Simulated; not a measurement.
## Computed properties of BN

BN:
```yaml
crystal:
  lattice:
    - [0.00000, 1.79788, 1.79788]
    - [1.79788, 0.00000, 1.79788]
    - [1.79788, 1.79788, 0.00000]
  atoms:
    - { symbol: B, position: [0.00000, 0.00000, 0.00000] }
    - { symbol: N, position: [0.25000, 0.25000, 0.25000] }
```

Space group F-43m (No. 216), zinc blende; conventional cell a = 3.596 Å, b = 3.596 Å, c = 3.596 Å, α = 90.00°, β = 90.00°, γ = 90.00°.

Method: the unnamed program at the HSE06 level (PAW). Structure relaxed to zero pressure with the same functional. Other levels are named where they apply.

Cell and energy:

```yaml
volume_per_atom: 5.81 Å³
density: 3.55 g/cm³
```

Electronic structure:

```yaml
band_gap: 5.80 eV (indirect)
valence_band_maximum: at Γ
conduction_band_minimum: at X (3 equivalent valleys)
smallest_direct_gap_on_the_standard_path: 10.65 eV
```

Mechanics:

```yaml
Bulk modulus (Birch–Murnaghan fit): 403 GPa
Pressure derivative B′: 3.6
```

Charges:

```yaml
bader_charges: B +2.24, N -2.24 e
```

Measured values beside these (the calculation is for a static lattice, so differences also hold thermal and zero-point effects unless the basis says static lattice):

| quantity | measured | HSE06 | basis and source |
|---|---|---|---|
| gap (eV) | 6.20 | 5.80 | room temperature; 300 K; as given in arXiv:1206.3780 |
| a (Å) | 3.593 | 3.596 | static lattice; 0 K; corrected for zero-point motion; as given in Tamar Goldzak, Xiao Wang, Hong-Zhou Ye et al., The Journal of Chemical Physics (2022), arXiv:2208.04865 |
| B₀ (GPa) | 410 | 403 | static lattice; 0 K; 0 K value with the zero-point phonon effect removed; as given in Daniel Mejia-Rodriguez, S. B. Trickey, Physical review. B. (2018), arXiv:1807.09216 |

The cell was relaxed with HSE06 under the symmetry of its start. The hybrid was solved on a coarse mesh, the path and, where they were found, the r²SCAN edge points; its band edges are the extreme levels among these.

Potentials: the earlier of the program's two PAW sets. The files were generated under PBE; for other functionals the program regenerates the frozen cores, and for LDA and PBEsol the local potential too.
